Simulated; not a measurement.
# CHBe (doublet): BHLYP, wB97M-V, HSE06, B2PLYP over a scan of the angle Be2–C1–H3, 6-31G

Aim: run CHBe (doublet) with these functionals over a scan of the angle Be2–C1–H3, and hold them against the top wave-function level at the same points.

Method: 6-31G, all electrons in the functionals, frozen cores in the correlation of double hybrids and RPA; program: unnamed code, Gaussian basis.

Plan: BHLYP, wB97M-V, HSE06, B2PLYP, at 70.1°; 90.5°; 105.5°; 120.3°; 143.4°; 155.1°; 180.0°.

27 further runs of the same task are left out: 15 for a known fault of the program, 12 that didn't finish.

**1. The system**

The geometry derives from a PBE0/def2-TZVP stationary point (not a proven minimum). One angle is set to the value named; bond lengths are kept.

3 atoms, charge 0, spin multiplicity 2.

Atoms are counted from 1 here; the program's logs count them from 0.

Bond lengths: C1–Be2 1.624 Å, C1–H3 1.082 Å. Angles: Be2–C1–H3 180.0°.

No dispersion term is added; wB97M-V holds VV10 nonlocal correlation. HSE06 is the plane-wave form.

The geometry shown and the zero of energy belong to the point 180.0°. The yardstick, FCI, and other wave-function levels (R restricted, U unrestricted, valence and pair active spaces) come from earlier runs.

**2. BHLYP, 70.1°**

The input, in.yaml:

```yaml
crystal:
  periodic: [false, false, false]
  atoms:
    - {symbol: C, position_ang: [-0.584438, 0.000000, 0.353146]}
    - {symbol: Be, position_ang: [0.745216, 0.000000, -0.579618]}
    - {symbol: H, position_ang: [0.301097, 0.000000, 0.974356]}
basis:
  gaussian: {orbitals: 6-31G}
magnetization: {spin_polarized: true, initial_magnetization: 1}
hamiltonian: {xc: {name: BHLYP}}
```

Started as:

```
> dft run in.yaml --threads 1 --pin off --events-out ev --progress --plain --max-ram 2393MiB
```

The log of the run (excerpt; [...] marks lines left out):

```text
Functional definition: BHLYP
  name "BHLYP"
  cite "Becke, J. Chem. Phys. 98, 1372 (1993) doi:10.1063/1.464304"
  cite "Becke, Phys. Rev. A 38, 3098 (1988) doi:10.1103/PhysRevA.38.3098"
  cite "Lee, Yang & Parr, Phys. Rev. B 37, 785 (1988) doi:10.1103/PhysRevB.37.785"
[...]
284 factors; integrals over basis functions are off by at most 2.7e-4 eV
[...]
mean field -1446.90841356 eV, -53.1729034488 hartree, gradient 2.4e-5 eV, S^2 1.538469; 1 other end points of the search recorded, 0 dependent functions left out
reference -1446.90853243 eV, -53.1729078168 hartree; 6, 5 occupied and 14, 15 virtual orbitals, 284 factors
Total energy: -1446.90853243 eV, -53.1729078168 hartree
```

Wall time 0.39 s (1 thread of AMD EPYC 9B45, shared host).

From the report: ⟨S²⟩ of the determinant 1.538 (pure doublet: 0.75). The determinant is far from a pure spin state, so its energy mixes those of several spin states (harmless only where they are near-degenerate, as at dissociation).

**3. BHLYP, 90.5°**

The input, in.yaml:

```yaml
crystal:
  periodic: [false, false, false]
  atoms:
    - {symbol: C, position_ang: [-0.502598, 0.000000, 0.436711]}
    - {symbol: Be, position_ang: [0.640862, 0.000000, -0.716773]}
    - {symbol: H, position_ang: [0.258934, 0.000000, 1.204918]}
basis:
  gaussian: {orbitals: 6-31G}
magnetization: {spin_polarized: true, initial_magnetization: 1}
hamiltonian: {xc: {name: BHLYP}}
```

Launched as before.

The log of the run (excerpt; [...] marks lines left out):

```text
Functional definition: BHLYP
  name "BHLYP"
  cite "Becke, J. Chem. Phys. 98, 1372 (1993) doi:10.1063/1.464304"
  cite "Becke, Phys. Rev. A 38, 3098 (1988) doi:10.1103/PhysRevA.38.3098"
  cite "Lee, Yang & Parr, Phys. Rev. B 37, 785 (1988) doi:10.1103/PhysRevB.37.785"
[...]
284 factors; integrals over basis functions are off by at most 2.8e-4 eV
[...]
mean field -1447.50639737 eV, -53.1948789483 hartree, gradient 2.0e-5 eV, S^2 1.572530; 1 other end points of the search recorded, 0 dependent functions left out
reference -1447.50651535 eV, -53.1948832840 hartree; 6, 5 occupied and 14, 15 virtual orbitals, 284 factors
Total energy: -1447.50651535 eV, -53.1948832840 hartree
```

Wall time 0.6 s (1 thread of AMD EPYC 9B45, shared host).

From the report: ⟨S²⟩ of the determinant 1.573 (pure doublet: 0.75). The determinant is far from a pure spin state, so its energy mixes those of several spin states (harmless only where they are near-degenerate, as at dissociation).

**4. BHLYP, 105.5°**

The input, in.yaml:

```yaml
crystal:
  periodic: [false, false, false]
  atoms:
    - {symbol: C, position_ang: [-0.432121, 0.000000, 0.489481]}
    - {symbol: Be, position_ang: [0.550997, 0.000000, -0.803385]}
    - {symbol: H, position_ang: [0.222625, 0.000000, 1.350517]}
basis:
  gaussian: {orbitals: 6-31G}
magnetization: {spin_polarized: true, initial_magnetization: 1}
hamiltonian: {xc: {name: BHLYP}}
```

Same command.

The log of the run (excerpt; [...] marks lines left out):

```text
Functional definition: BHLYP
  name "BHLYP"
  cite "Becke, J. Chem. Phys. 98, 1372 (1993) doi:10.1063/1.464304"
  cite "Becke, Phys. Rev. A 38, 3098 (1988) doi:10.1103/PhysRevA.38.3098"
  cite "Lee, Yang & Parr, Phys. Rev. B 37, 785 (1988) doi:10.1103/PhysRevB.37.785"
[...]
284 factors; integrals over basis functions are off by at most 2.7e-4 eV
[...]
mean field -1447.85145056 eV, -53.2075594192 hartree, gradient 1.5e-5 eV, S^2 1.612600; 3 other end points of the search recorded, 0 dependent functions left out
reference -1447.85156719 eV, -53.2075637050 hartree; 6, 5 occupied and 14, 15 virtual orbitals, 284 factors
Total energy: -1447.85156719 eV, -53.2075637050 hartree
```

Wall time 0.48 s (1 thread of AMD EPYC 9B45, shared host).

From the report: ⟨S²⟩ of the determinant 1.613 (pure doublet: 0.75). The determinant is far from a pure spin state, so its energy mixes those of several spin states (harmless only where they are near-degenerate, as at dissociation).

**5. BHLYP, 120.3°**

The input, in.yaml:

```yaml
crystal:
  periodic: [false, false, false]
  atoms:
    - {symbol: C, position_ang: [-0.355332, 0.000000, 0.533344]}
    - {symbol: Be, position_ang: [0.453083, 0.000000, -0.875376]}
    - {symbol: H, position_ang: [0.183064, 0.000000, 1.471536]}
basis:
  gaussian: {orbitals: 6-31G}
magnetization: {spin_polarized: true, initial_magnetization: 1}
hamiltonian: {xc: {name: BHLYP}}
```

Same command.

The log of the run (excerpt; [...] marks lines left out):

```text
Functional definition: BHLYP
  name "BHLYP"
  cite "Becke, J. Chem. Phys. 98, 1372 (1993) doi:10.1063/1.464304"
  cite "Becke, Phys. Rev. A 38, 3098 (1988) doi:10.1103/PhysRevA.38.3098"
  cite "Lee, Yang & Parr, Phys. Rev. B 37, 785 (1988) doi:10.1103/PhysRevB.37.785"
[...]
284 factors; integrals over basis functions are off by at most 2.7e-4 eV
[...]
mean field -1448.09941728 eV, -53.2166720280 hartree, gradient 9.2e-6 eV, S^2 1.654462; 2 other end points of the search recorded, 0 dependent functions left out
reference -1448.09953232 eV, -53.2166762555 hartree; 6, 5 occupied and 14, 15 virtual orbitals, 284 factors
Total energy: -1448.09953232 eV, -53.2166762555 hartree
```

Wall time 0.42 s (1 thread of AMD EPYC 9B45, shared host).

From the report: ⟨S²⟩ of the determinant 1.654 (pure doublet: 0.75). The determinant is far from a pure spin state, so its energy mixes those of several spin states (harmless only where they are near-degenerate, as at dissociation).

**6. BHLYP, 143.4°**

The input, in.yaml:

```yaml
crystal:
  periodic: [false, false, false]
  atoms:
    - {symbol: C, position_ang: [-0.224160, 0.000000, 0.583825]}
    - {symbol: Be, position_ang: [0.285826, 0.000000, -0.958232]}
    - {symbol: H, position_ang: [0.115485, 0.000000, 1.610819]}
basis:
  gaussian: {orbitals: 6-31G}
magnetization: {spin_polarized: true, initial_magnetization: 1}
hamiltonian: {xc: {name: BHLYP}}
```

The command is unchanged.

The log of the run (excerpt; [...] marks lines left out):

```text
Functional definition: BHLYP
  name "BHLYP"
  cite "Becke, J. Chem. Phys. 98, 1372 (1993) doi:10.1063/1.464304"
  cite "Becke, Phys. Rev. A 38, 3098 (1988) doi:10.1103/PhysRevA.38.3098"
  cite "Lee, Yang & Parr, Phys. Rev. B 37, 785 (1988) doi:10.1103/PhysRevB.37.785"
[...]
284 factors; integrals over basis functions are off by at most 2.6e-4 eV
[...]
mean field -1448.32067625 eV, -53.2248031451 hartree, gradient 9.9e-6 eV, S^2 1.713912; 4 other end points of the search recorded, 0 dependent functions left out
reference -1448.32078923 eV, -53.2248072971 hartree; 6, 5 occupied and 14, 15 virtual orbitals, 284 factors
Total energy: -1448.32078923 eV, -53.2248072971 hartree
```

It took 0.48 s on 1 thread of AMD EPYC 9B45, shared host.

From the report: ⟨S²⟩ of the determinant 1.714 (pure doublet: 0.75). The determinant is far from a pure spin state, so its energy mixes those of several spin states (harmless only where they are near-degenerate, as at dissociation).

**7. BHLYP, 155.1°**

The input, in.yaml:

```yaml
crystal:
  periodic: [false, false, false]
  atoms:
    - {symbol: C, position_ang: [-0.194453, 0.000000, 0.176581]}
    - {symbol: Be, position_ang: [0.155705, 0.000000, -1.409425]}
    - {symbol: H, position_ang: [0.038748, 0.000000, 1.232844]}
basis:
  gaussian: {orbitals: 6-31G}
magnetization: {spin_polarized: true, initial_magnetization: 1}
hamiltonian: {xc: {name: BHLYP}}
```

Same command.

The log of the run (excerpt; [...] marks lines left out):

```text
Functional definition: BHLYP
  name "BHLYP"
  cite "Becke, J. Chem. Phys. 98, 1372 (1993) doi:10.1063/1.464304"
  cite "Becke, Phys. Rev. A 38, 3098 (1988) doi:10.1103/PhysRevA.38.3098"
  cite "Lee, Yang & Parr, Phys. Rev. B 37, 785 (1988) doi:10.1103/PhysRevB.37.785"
[...]
284 factors; integrals over basis functions are off by at most 2.5e-4 eV
[...]
mean field -1448.37568394 eV, -53.2268246404 hartree, gradient 1.8e-5 eV, S^2 1.736267; 8 other end points of the search recorded, 0 dependent functions left out
reference -1448.37579565 eV, -53.2268287459 hartree; 6, 5 occupied and 14, 15 virtual orbitals, 284 factors
Total energy: -1448.37579565 eV, -53.2268287459 hartree
```

Run time: 0.69 s. Hardware: 1 thread of AMD EPYC 9B45, shared host.

From the report: ⟨S²⟩ of the determinant 1.736 (pure doublet: 0.75). The determinant is far from a pure spin state, so its energy mixes those of several spin states (harmless only where they are near-degenerate, as at dissociation).

**8. BHLYP, 180.0°**

The input, in.yaml:

```yaml
crystal:
  periodic: [false, false, false]
  atoms:
    - {symbol: C, position_ang: [0.000000, 0.000000, 0.180833]}
    - {symbol: Be, position_ang: [0.000000, 0.000000, -1.443367]}
    - {symbol: H, position_ang: [0.000000, 0.000000, 1.262533]}
basis:
  gaussian: {orbitals: 6-31G}
magnetization: {spin_polarized: true, initial_magnetization: 1}
hamiltonian: {xc: {name: BHLYP}}
```

Same command.

The log of the run (excerpt; [...] marks lines left out):

```text
Functional definition: BHLYP
  name "BHLYP"
  cite "Becke, J. Chem. Phys. 98, 1372 (1993) doi:10.1063/1.464304"
  cite "Becke, Phys. Rev. A 38, 3098 (1988) doi:10.1103/PhysRevA.38.3098"
  cite "Lee, Yang & Parr, Phys. Rev. B 37, 785 (1988) doi:10.1103/PhysRevB.37.785"
[...]
284 factors; integrals over basis functions are off by at most 2.3e-4 eV
[...]
mean field -1448.41557131 eV, -53.2282904743 hartree, gradient 2.0e-5 eV, S^2 1.756466; 5 other end points of the search recorded, 0 dependent functions left out
reference -1448.41568355 eV, -53.2282945991 hartree; 6, 5 occupied and 14, 15 virtual orbitals, 284 factors
Total energy: -1448.41568355 eV, -53.2282945991 hartree
```

Wall time 0.66 s (1 thread of AMD EPYC 9B45, shared host).

From the report: ⟨S²⟩ of the determinant 1.756 (pure doublet: 0.75). The determinant is far from a pure spin state, so its energy mixes those of several spin states (harmless only where they are near-degenerate, as at dissociation).

**9. wB97M-V, 70.1°**

The input, in.yaml:

```yaml
crystal:
  periodic: [false, false, false]
  atoms:
    - {symbol: C, position_ang: [-0.584438, 0.000000, 0.353146]}
    - {symbol: Be, position_ang: [0.745216, 0.000000, -0.579618]}
    - {symbol: H, position_ang: [0.301097, 0.000000, 0.974356]}
basis:
  gaussian: {orbitals: 6-31G}
magnetization: {spin_polarized: true, initial_magnetization: 1}
hamiltonian: {xc: {name: wB97M-V}}
output: {orbitals: {seedname: orbitals}}
```

Same command.

The log of the run (excerpt; [...] marks lines left out):

```text
Functional definition: wB97M-V
  name "wB97M-V"
  cite "Mardirossian & Head-Gordon, J. Chem. Phys. 144, 214110 (2016) doi:10.1063/1.4952647"
  cite "Becke, J. Chem. Phys. 107, 8554 (1997) doi:10.1063/1.475007"
  cite "Vydrov & Van Voorhis, J. Chem. Phys. 133, 244103 (2010) doi:10.1063/1.3521275"
  # Of w^i u^j: cxij and so on, Table III.
[...]
  gx(w, u) = 1 - cx + cx01*u + cx10*w
[...]
284 factors; integrals over basis functions are off by at most 2.7e-4 eV
98 factors; integrals over basis functions are off by at most 3.4e-5 eV
[...]
mean field -1446.66338278 eV, -53.1638987334 hartree, gradient 1.8e-5 eV, S^2 1.358171; 3 other end points of the search recorded, 0 dependent functions left out
reference -1446.66341000 eV, -53.1638997339 hartree; 6, 5 occupied and 14, 15 virtual orbitals, 284 factors
Total energy: -1446.66341000 eV, -53.1638997339 hartree
```

It took 0.69 s on 1 thread of AMD EPYC 9B45, shared host.

From the report: ⟨S²⟩ of the determinant 1.358 (pure doublet: 0.75). The determinant is far from a pure spin state, so its energy mixes those of several spin states (harmless only where they are near-degenerate, as at dissociation).

**10. wB97M-V, 90.5°**

The input, in.yaml:

```yaml
crystal:
  periodic: [false, false, false]
  atoms:
    - {symbol: C, position_ang: [-0.502598, 0.000000, 0.436711]}
    - {symbol: Be, position_ang: [0.640862, 0.000000, -0.716773]}
    - {symbol: H, position_ang: [0.258934, 0.000000, 1.204918]}
basis:
  gaussian: {orbitals: 6-31G}
magnetization: {spin_polarized: true, initial_magnetization: 1}
hamiltonian: {xc: {name: wB97M-V}}
output: {orbitals: {seedname: orbitals}}
```

Same command.

The log of the run (excerpt; [...] marks lines left out):

```text
Functional definition: wB97M-V
  name "wB97M-V"
  cite "Mardirossian & Head-Gordon, J. Chem. Phys. 144, 214110 (2016) doi:10.1063/1.4952647"
  cite "Becke, J. Chem. Phys. 107, 8554 (1997) doi:10.1063/1.475007"
  cite "Vydrov & Van Voorhis, J. Chem. Phys. 133, 244103 (2010) doi:10.1063/1.3521275"
  # Of w^i u^j: cxij and so on, Table III.
[...]
  gx(w, u) = 1 - cx + cx01*u + cx10*w
[...]
284 factors; integrals over basis functions are off by at most 2.8e-4 eV
98 factors; integrals over basis functions are off by at most 3.3e-5 eV
[...]
mean field -1447.18879159 eV, -53.1832071511 hartree, gradient 9.7e-6 eV, S^2 1.432724; 3 other end points of the search recorded, 0 dependent functions left out
reference -1447.18881898 eV, -53.1832081576 hartree; 6, 5 occupied and 14, 15 virtual orbitals, 284 factors
Total energy: -1447.18881898 eV, -53.1832081576 hartree
```

Run time: 0.69 s. Hardware: 1 thread of AMD EPYC 9B45, shared host.

From the report: ⟨S²⟩ of the determinant 1.433 (pure doublet: 0.75). The determinant is far from a pure spin state, so its energy mixes those of several spin states (harmless only where they are near-degenerate, as at dissociation).

**11. wB97M-V, 105.5°**

The input, in.yaml:

```yaml
crystal:
  periodic: [false, false, false]
  atoms:
    - {symbol: C, position_ang: [-0.432121, 0.000000, 0.489481]}
    - {symbol: Be, position_ang: [0.550997, 0.000000, -0.803385]}
    - {symbol: H, position_ang: [0.222625, 0.000000, 1.350517]}
basis:
  gaussian: {orbitals: 6-31G}
magnetization: {spin_polarized: true, initial_magnetization: 1}
hamiltonian: {xc: {name: wB97M-V}}
output: {forces: true, orbitals: {seedname: orbitals}}
```

The command is unchanged.

The log of the run:

```text
Functional definition: wB97M-V
  name "wB97M-V"
  cite "Mardirossian & Head-Gordon, J. Chem. Phys. 144, 214110 (2016) doi:10.1063/1.4952647"
  cite "Becke, J. Chem. Phys. 107, 8554 (1997) doi:10.1063/1.475007"
  cite "Vydrov & Van Voorhis, J. Chem. Phys. 133, 244103 (2010) doi:10.1063/1.3521275"
  # Of w^i u^j: cxij and so on, Table III.
  parameter omega = 0.3/bohr
  parameter cx = 0.15
  parameter cx01 = 1.007
  parameter cx10 = 0.259
  parameter css00 = 0.443
  parameter css04 = -1.437
  parameter css10 = -4.535
  parameter css20 = -3.390
  parameter css43 = 4.278
  parameter cos00 = 1.000
  parameter cos10 = 1.358
  parameter cos20 = 2.924
  parameter cos21 = -8.812
  parameter cos60 = -1.390
  parameter cos61 = 9.142
  parameter b = 6.0
  parameter c = 0.01
  gx(w, u) = 1 - cx + cx01*u + cx10*w
  gss(w, u) = css00 + css04*u^4 + css10*w + css20*w^2 + css43*w^4*u^3
  gos(w, u) = cos00 + cos10*w + (cos20 + cos21*u)*w^2 + (cos60 + cos61*u)*w^6
  exchange = spin_sum(e_x_unif_sr(omega)*gx(b97_w, b97_u_x)) + cx*exact_x_sr(omega) + exact_x_lr(omega)
  correlation = spin_sum(e_c_pw_mod_same_spin*gss(b97_w, b97_u_same))
      + integral(e_c_pw_mod_opposite_spin*gos(b97_w_opposite, b97_u_opposite)) + vv10(b, c)
284 factors; integrals over basis functions are off by at most 2.7e-4 eV
98 factors; integrals over basis functions are off by at most 3.4e-5 eV
mean field evaluation 1: about -1443.5294 eV, gradient 2.1e1 eV
mean field evaluation 2: about -1439.0213 eV, gradient 3.3e1 eV
mean field evaluation 4: about -1447.0822 eV, gradient 6.9e-1 eV
mean field evaluation 8: about -1447.0469 eV, gradient 1.8e-1 eV
mean field evaluation 16: about -1447.4915 eV, gradient 1.6e-5 eV
mean field -1447.49150623 eV, -53.1943317089 hartree, gradient 1.6e-5 eV, S^2 1.508338; 1 other end points of the search recorded, 0 dependent functions left out
the calculation of the forces begins
reference -1447.49153346 eV, -53.1943327096 hartree; 6, 5 occupied and 14, 15 virtual orbitals, 284 factors
Total energy: -1447.49153346 eV, -53.1943327096 hartree
Atom 0 at    -0.432121     0.000000     0.489481 Å, force     0.037358     0.000000    -0.403219 eV/Å
Atom 1 at     0.550997     0.000000    -0.803385 Å, force     0.024094    -0.000000    -1.059972 eV/Å
Atom 2 at     0.222625     0.000000     1.350517 Å, force    -0.061452    -0.000000     1.463191 eV/Å
Dipole moment:     0.170432     0.000000    -0.123299 e Å
```

Run time: 0.81 s. Hardware: 1 thread of AMD EPYC 9B45, shared host.

From the report: ⟨S²⟩ of the determinant 1.508 (pure doublet: 0.75). The determinant is far from a pure spin state, so its energy mixes those of several spin states (harmless only where they are near-degenerate, as at dissociation).

**12. wB97M-V, 120.3°**

The input, in.yaml:

```yaml
crystal:
  periodic: [false, false, false]
  atoms:
    - {symbol: C, position_ang: [-0.355332, 0.000000, 0.533344]}
    - {symbol: Be, position_ang: [0.453083, 0.000000, -0.875376]}
    - {symbol: H, position_ang: [0.183064, 0.000000, 1.471536]}
basis:
  gaussian: {orbitals: 6-31G}
magnetization: {spin_polarized: true, initial_magnetization: 1}
hamiltonian: {xc: {name: wB97M-V}}
output: {orbitals: {seedname: orbitals}}
```

The command is unchanged.

The log of the run (excerpt; [...] marks lines left out):

```text
Functional definition: wB97M-V
  name "wB97M-V"
  cite "Mardirossian & Head-Gordon, J. Chem. Phys. 144, 214110 (2016) doi:10.1063/1.4952647"
  cite "Becke, J. Chem. Phys. 107, 8554 (1997) doi:10.1063/1.475007"
  cite "Vydrov & Van Voorhis, J. Chem. Phys. 133, 244103 (2010) doi:10.1063/1.3521275"
  # Of w^i u^j: cxij and so on, Table III.
[...]
  gx(w, u) = 1 - cx + cx01*u + cx10*w
[...]
284 factors; integrals over basis functions are off by at most 2.7e-4 eV
98 factors; integrals over basis functions are off by at most 3.6e-5 eV
[...]
mean field -1447.71266021 eV, -53.2024589679 hartree, gradient 2.6e-5 eV, S^2 1.578908; 4 other end points of the search recorded, 0 dependent functions left out
reference -1447.71268726 eV, -53.2024599620 hartree; 6, 5 occupied and 14, 15 virtual orbitals, 284 factors
Total energy: -1447.71268726 eV, -53.2024599620 hartree
```

It took 1.7 s on 1 thread of AMD EPYC 9B45, shared host.

From the report: ⟨S²⟩ of the determinant 1.579 (pure doublet: 0.75). The determinant is far from a pure spin state, so its energy mixes those of several spin states (harmless only where they are near-degenerate, as at dissociation).

**13. wB97M-V, 143.4°**

The input, in.yaml:

```yaml
crystal:
  periodic: [false, false, false]
  atoms:
    - {symbol: C, position_ang: [-0.224160, 0.000000, 0.583825]}
    - {symbol: Be, position_ang: [0.285826, 0.000000, -0.958232]}
    - {symbol: H, position_ang: [0.115485, 0.000000, 1.610819]}
basis:
  gaussian: {orbitals: 6-31G}
magnetization: {spin_polarized: true, initial_magnetization: 1}
hamiltonian: {xc: {name: wB97M-V}}
output: {orbitals: {seedname: orbitals}}
```

The command is unchanged.

The log of the run (excerpt; [...] marks lines left out):

```text
Functional definition: wB97M-V
  name "wB97M-V"
  cite "Mardirossian & Head-Gordon, J. Chem. Phys. 144, 214110 (2016) doi:10.1063/1.4952647"
  cite "Becke, J. Chem. Phys. 107, 8554 (1997) doi:10.1063/1.475007"
  cite "Vydrov & Van Voorhis, J. Chem. Phys. 133, 244103 (2010) doi:10.1063/1.3521275"
  # Of w^i u^j: cxij and so on, Table III.
[...]
  gx(w, u) = 1 - cx + cx01*u + cx10*w
[...]
284 factors; integrals over basis functions are off by at most 2.6e-4 eV
98 factors; integrals over basis functions are off by at most 3.7e-5 eV
[...]
mean field -1447.91418347 eV, -53.2098648109 hartree, gradient 3.1e-5 eV, S^2 1.676702; 8 other end points of the search recorded, 0 dependent functions left out
reference -1447.91421018 eV, -53.2098657927 hartree; 6, 5 occupied and 14, 15 virtual orbitals, 284 factors
Total energy: -1447.91421018 eV, -53.2098657927 hartree
```

It took 2.8 s on 1 thread of AMD EPYC 9B45, shared host.

From the report: ⟨S²⟩ of the determinant 1.677 (pure doublet: 0.75). The determinant is far from a pure spin state, so its energy mixes those of several spin states (harmless only where they are near-degenerate, as at dissociation).

(Continued in part 2 of 3.)
